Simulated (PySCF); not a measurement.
C2H6S, charge -1, doublet, at the geometry of the source list (a state made from the parent by changing its charge; the spin is typed, not shown lowest) (in this run its highest filled SCF level lies above zero, so its values depend strongly on the basis, on diffuse functions most of all), atoms displaced at random by about 0.03 Å a coordinate; TPSS/6-31G, gradient (PySCF).

Input for PySCF:
```python
from pyscf import gto, scf, dft

mol = gto.Mole()
mol.atom = '''
    C    -0.81331553    0.51424686    0.04299771
    C     0.08457914   -0.68421422   -0.13476796
    S     1.71582959   -0.44598177    0.69350281
    H    -1.79378834    0.30895892   -0.45971096
    H    -0.39244191    1.44528890   -0.37023834
    H    -0.98726608    0.69035559    1.10189222
    H    -0.30823252   -1.60229732    0.27085576
    H     0.27104114   -0.84858471   -1.16921913
    H     2.06022081    0.56679883    0.00534036
'''
mol.basis = '6-31g'
mol.charge = -1
mol.spin = 1
mol.verbose = 4
mol.build()

mf = dft.UKS(mol)
mf.xc = 'tpss'
mf.grids.level = 5
mf.kernel()
g = mf.nuc_grad_method()
g.grid_response = True
grad = g.kernel()
```

The log (banner, timings and long lists left out):

```
PySCF version 2.14.0

[INPUT] verbose = 4
[INPUT] num. atoms = 9
[INPUT] num. electrons = 35
[INPUT] charge = -1
[INPUT] spin (= nelec alpha-beta = 2S) = 1
[INPUT] symmetry False subgroup None
[INPUT] Mole.unit = angstrom
[INPUT] Symbol           X                Y                Z      unit          X                Y                Z       unit  Magmom
[INPUT]  1 C     -0.813315530000   0.514246860000   0.042997710000 AA   -1.536943604555   0.971785725818   0.081253895883 Bohr   0.0
[INPUT]  2 C      0.084579140000  -0.684214220000  -0.134767960000 AA    0.159831410451  -1.292977486333  -0.254674534766 Bohr   0.0
[INPUT]  3 S      1.715829590000  -0.445981770000   0.693502810000 AA    3.242448001525  -0.842783401849   1.310530377516 Bohr   0.0
[INPUT]  4 H     -1.793788340000   0.308958920000  -0.459710960000 AA   -3.389768688038   0.583847742541  -0.868727810861 Bohr   0.0
[INPUT]  5 H     -0.392441910000   1.445288900000  -0.370238340000 AA   -0.741607729701   2.731200191874  -0.699649063414 Bohr   0.0
[INPUT]  6 H     -0.987266080000   0.690355590000   1.101892220000 AA   -1.865662503273   1.304582993663   2.082274514589 Bohr   0.0
[INPUT]  7 H     -0.308232520000  -1.602297320000   0.270855760000 AA   -0.582475045485  -3.027903104925   0.511843205661 Bohr   0.0
[INPUT]  8 H      0.271041140000  -0.848584710000  -1.169219130000 AA    0.512193523090  -1.603592695393  -2.209503935302 Bohr   0.0
[INPUT]  9 H      2.060220810000   0.566798830000   0.005340360000 AA    3.893253087030   1.071094556424   0.010091817807 Bohr   0.0

nuclear repulsion = 107.734700223179
number of shells = 29
number of NR pGTOs = 114
number of NR cGTOs = 43
basis = 6-31g
ecp = {}

******** <class 'pyscf.dft.uks.UKS'> ********
method = UKS
initial guess = minao
damping factor = 0
level_shift factor = 0
DIIS = <class 'pyscf.scf.diis.CDIIS'>
diis_start_cycle = 1
diis_space = 8
diis_damp = 0
SCF conv_tol = 1e-09
SCF conv_tol_grad = None
SCF max_cycles = 50
direct_scf = True
direct_scf_tol = 1e-13
number electrons alpha = 18  beta = 17
XC library pyscf.dft.libxc version 7.1.2
    S. Lehtola, C. Steigemann, M. J. T. Oliveira, and M. A. L. Marques,  SoftwareX 7, 1–5 (2018)
XC functionals = tpss
    J. Tao, J. P. Perdew, V. N. Staroverov, and G. E. Scuseria,  Phys. Rev. Lett. 91, 146401 (2003)
    J. P. Perdew, J. Tao, V. N. Staroverov, and G. E. Scuseria,  J. Chem. Phys. 120, 6898 (2004)
    J. Tao, J. P. Perdew, V. N. Staroverov, and G. E. Scuseria,  Phys. Rev. Lett. 91, 146401 (2003)
    J. P. Perdew, J. Tao, V. N. Staroverov, and G. E. Scuseria,  J. Chem. Phys. 120, 6898 (2004)
radial grids:
    Treutler-Ahlrichs [JCP 102, 346 (1995); DOI:10.1063/1.469408] (M4) radial grids

becke partition: Becke, JCP 88, 2547 (1988); DOI:10.1063/1.454033
pruning grids: <function nwchem_prune>
grids dens level: 5
symmetrized grids: False
atomic radii adjust function: <function treutler_atomic_radii_adjust>
small_rho_cutoff = 0
Set gradient conv threshold to 3.16228e-05
tot grids = 270248
init E= -478.022137262723

cycle= 1 E= -477.72581912235  delta_E= 0.296  |g|= 0.424  |ddm|= 3.82
cycle= 2 E= -477.523120258295  delta_E= 0.203  |g|= 0.688  |ddm|= 9.13
cycle= 3 E= -477.846618468444  delta_E= -0.323  |g|= 0.0946  |ddm|= 8.04
cycle= 4 E= -477.851161830177  delta_E= -0.00454  |g|= 0.0532  |ddm|= 1.43
cycle= 5 E= -477.85285749164  delta_E= -0.0017  |g|= 0.00827  |ddm|= 0.393
cycle= 6 E= -477.852902123518  delta_E= -4.46e-05  |g|= 0.00331  |ddm|= 0.0749
cycle= 7 E= -477.852909905976  delta_E= -7.78e-06  |g|= 0.00155  |ddm|= 0.0543
cycle= 8 E= -477.852911890924  delta_E= -1.98e-06  |g|= 0.00024  |ddm|= 0.0171
cycle= 9 E= -477.852911974044  delta_E= -8.31e-08  |g|= 0.000118  |ddm|= 0.00676
cycle= 10 E= -477.852911988683  delta_E= -1.46e-08  |g|= 2.42e-05  |ddm|= 0.00127
cycle= 11 E= -477.852911989338  delta_E= -6.56e-10  |g|= 8e-06  |ddm|= 0.000451
Extra cycle  E= -477.85291198936  delta_E= -2.21e-11  |g|= 7e-06  |ddm|= 0.000142
converged SCF energy = -477.85291198936  <S^2> = 0.75108086  2S+1 = 2.0010806

******** <class 'pyscf.grad.uks.Gradients'> for <class 'pyscf.dft.uks.UKS'> ********
unit = Eh/Bohr
grid_response = True
--------------- UKS gradients ---------------
         x                y                z
0 C     0.0320318278     0.0050283131     0.0095677185
1 C     0.0390822822    -0.0137673758     0.0255472757
2 S    -0.0598180452     0.0814806494    -0.1150422007
3 H    -0.0048087647    -0.0080227134    -0.0046401511
4 H    -0.0104539184    -0.0018499445     0.0077686158
5 H     0.0043013471    -0.0003115231    -0.0165851952
6 H     0.0056834544     0.0088389392    -0.0100573148
7 H    -0.0014256696     0.0044040456     0.0370118109
8 H    -0.0045925136    -0.0758003906     0.0664294409
----------------------------------------------
```
